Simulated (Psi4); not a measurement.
**S2O (Disulfur monoxide): M06-2X/def2-TZVP**

Aim: the vertical ionisation energy of S2O (Disulfur monoxide) at M06-2X/def2-TZVP, from 2 runs. 

The calculation is run with Psi4 1.11.

**Measured values to compare with.**

NIST CCCBDB quotes, for the gas: dipole moment 1.47 D.

The results are compared with them further down.

**1. Starting point**

The species is S2O (3 atoms), meant as a singlet with charge 0. SMILES: `O=S=S`. Geometry: relaxed at PBE0-D4/def2-TZVP.

Bond lengths: O1–S2 1.453 Å, S2–S3 1.880 Å. Angles: O1–S2–S3 117.8°.

**2. Energy and gradient at M06-2X/def2-TZVP**

Contents of os2.inp:

```
memory 1600 MB

molecule {
  O
  S 1 1.453022
  S 2 1.87997 1 117.77776
  symmetry c1
}

set reference rks
set puream true
set e_convergence 1e-09
set d_convergence 1e-08
set scf_type pk
set dft_radial_points 99
set dft_spherical_points 590

energy_value, wavefunction = gradient('m06-2x/def2-TZVP', return_wfn=True)
```

On the command line:

```bash
psi4 -n 1 os2.inp os2.out
```

os2.out, shortened:

```text
[...]
  Running in c1 symmetry.
[...]
  Nuclear repulsion =  142.341725159711871
[...]
  Multiplicity = 1
[...]
  Nalpha       = 20
  Nbeta        = 20
[...]
    Number of basis functions: 105
[...]
   @RKS iter   1:  -871.44514179533758    1.68522e-02   6.01783e-03 ADIIS/DIIS
[...]
   @RKS iter  13:  -871.57416417008017   -5.00222e-12   6.47487e-09 DIIS
[...]
    Orbital Energies [Eh]
    ---------------------
    Doubly Occupied:
       1A    -90.062131     2A    -89.936498     3A    -19.673212
       4A     -8.406152     5A     -8.296128     6A     -6.325155
       7A     -6.324168     8A     -6.321396     9A     -6.214359
      10A     -6.213743    11A     -6.209997    12A     -1.213298
      13A     -0.914183    14A     -0.689088    15A     -0.537495
      16A     -0.536012    17A     -0.529367    18A     -0.376144
      19A     -0.368583    20A     -0.342189
[...]
  @RKS Final Energy:  -871.57416417008017
   => Energetics <=
    Nuclear Repulsion Energy =            142.3417251597118707
    One-Electron Energy =               -1485.7417392139159347
    Two-Electron Energy =                 500.2897581160811455
    DFT Exchange-Correlation Energy =     -28.4639082319573049
    Empirical Dispersion Energy =           0.0000000000000000
    VV10 Nonlocal Energy =                  0.0000000000000000
    Total Energy =                       -871.5741641700801665
[...]
 Multipole Moments:
 ------------------------------------------------------------------------------------
     Multipole            Electronic (a.u.)      Nuclear  (a.u.)        Total (a.u.)
 ------------------------------------------------------------------------------------
 L = 1.  Multiply by 2.5417464519 to convert [e a0] to [Debye]
 Dipole X            :         -0.1536440            0.0055860           -0.1480580
 Dipole Y            :         -0.6201184           -0.0127019           -0.6328203
 Dipole Z            :          0.0000000            0.0000000            0.0000000
 Magnitude           :                                                    0.6499097
[...]
  -Total Gradient:
     Atom            X                  Y                   Z
    ------   -----------------  -----------------  -----------------
       1       -0.000978781730     0.007404890940     0.000000000000
       2       -0.003566035492    -0.004221869681    -0.000000000000
       3        0.004517286110    -0.003235539313    -0.000000000000
[...]
```

Wall time 22 s (1 thread of Intel Xeon 6975P-C (Granite Rapids), shared host); peak memory 0.65 GiB.

**3. The doublet cation: the energy at UM06-2X/def2-TZVP**

Contents of job.in:

```
memory 1600 mb

molecule {
  1 2
  O
  S 1 1.453022
  S 2 1.87997 1 117.77776
  symmetry c1
  no_reorient
  no_com
}

set globals {
  reference            uks
  puream               true
  e_convergence        1e-09
  d_convergence        1e-08
  scf_type             pk
  dft_radial_points    99
  dft_spherical_points 590
  maxiter              100
}

e = energy("m06-2x/def2-TZVP")
```

On the command line:

```bash
psi4 -i job.in -o job.out -n 1
```

job.out, shortened:

```text
[...]
  Running in c1 symmetry.
[...]
  Nuclear repulsion =  142.341725159711871
[...]
  Multiplicity = 2
[...]
  Nalpha       = 20
  Nbeta        = 19
[...]
    Number of basis functions: 105
[...]
   @UKS iter   1:  -871.02919608286140    4.32798e-01   5.82372e-03 ADIIS/DIIS
[...]
   @UKS iter  20:  -871.18228987063355   -1.42109e-11   8.79333e-09 DIIS
[...]
   @S^2 Observed:                7.685698169E-01
[...]
    Orbital Energies [Eh]
    ---------------------
    Alpha Occupied:
       1A    -90.338634     2A    -90.275048     3A    -19.952114
       4A     -8.683886     5A     -8.627406     6A     -6.601993
       7A     -6.601511     8A     -6.598915     9A     -6.555688
      10A     -6.543537    11A     -6.542773    12A     -1.479901
      13A     -1.219887    14A     -0.974102    15A     -0.815123
      16A     -0.802538    17A     -0.786428    18A     -0.669983
      19A     -0.651644    20A     -0.639895
    Alpha Virtual:
      21A     -0.369325    22A     -0.223572    23A     -0.194963
      24A     -0.037377    25A     -0.012505    26A      0.002352
[...]
  @UKS Final Energy:  -871.18228987063355
   => Energetics <=
    Nuclear Repulsion Energy =            142.3417251597118707
    One-Electron Energy =               -1474.1697986555868738
    Two-Electron Energy =                 488.9381832318426859
    DFT Exchange-Correlation Energy =     -28.2923996066012258
    Empirical Dispersion Energy =           0.0000000000000000
    VV10 Nonlocal Energy =                  0.0000000000000000
    Total Energy =                       -871.1822898706335536
[...]
 Multipole Moments:
 ------------------------------------------------------------------------------------
     Multipole            Electronic (a.u.)      Nuclear  (a.u.)        Total (a.u.)
 ------------------------------------------------------------------------------------
 L = 1.  Multiply by 2.5417464519 to convert [e a0] to [Debye]
 Dipole X            :          0.3539702            0.0055860            0.3595562
 Dipole Y            :         -1.0323950           -0.0127019           -1.0450969
 Dipole Z            :         -0.0000000            0.0000000           -0.0000000
 Magnitude           :                                                    1.1052187
[...]
```

Run time: 27 s. Hardware: 1 thread of Intel Xeon 6975P-C (Granite Rapids), shared host; peak memory 0.65 GiB.

**4. Summary of results**

Level: M06-2X/def2-TZVP.

| quantity | value |
| --- | --- |
| singlet S2O: total energy | -871.57416 Eh |
| singlet S2O: dipole moment | 1.65 D |
| singlet S2O: HOMO energy | -9.31 eV |
| singlet S2O: LUMO energy | -2.99 eV |
| singlet S2O: HOMO–LUMO gap | 6.33 eV |
| singlet S2O: largest force on an atom | 0.384 eV/Å |
| doublet cation: total energy | -871.18229 Eh |
| doublet cation: HOMO energy (highest over α and β) | -17.34 eV |
| doublet cation: LUMO energy (lowest over α and β) | -11.86 eV |
| doublet cation: ⟨S²⟩ | 0.769 |
| vertical ionisation energy (to the doublet cation) | 10.663 eV |

The vertical ionisation energy comes to 10.66 eV (246 kcal/mol). The largest force (singlet S2O) is 0.38 eV/Å: the shape isn't a stationary point for this species at this level. −ε(HOMO) before ionisation, 9.31 eV, is 1.35 eV below this ionisation energy. At M06-2X/def2-TZVP: Experiment gives 1.47 D for the dipole moment (NIST CCCBDB), so the computed value is 0.18 D (12 %) too high.
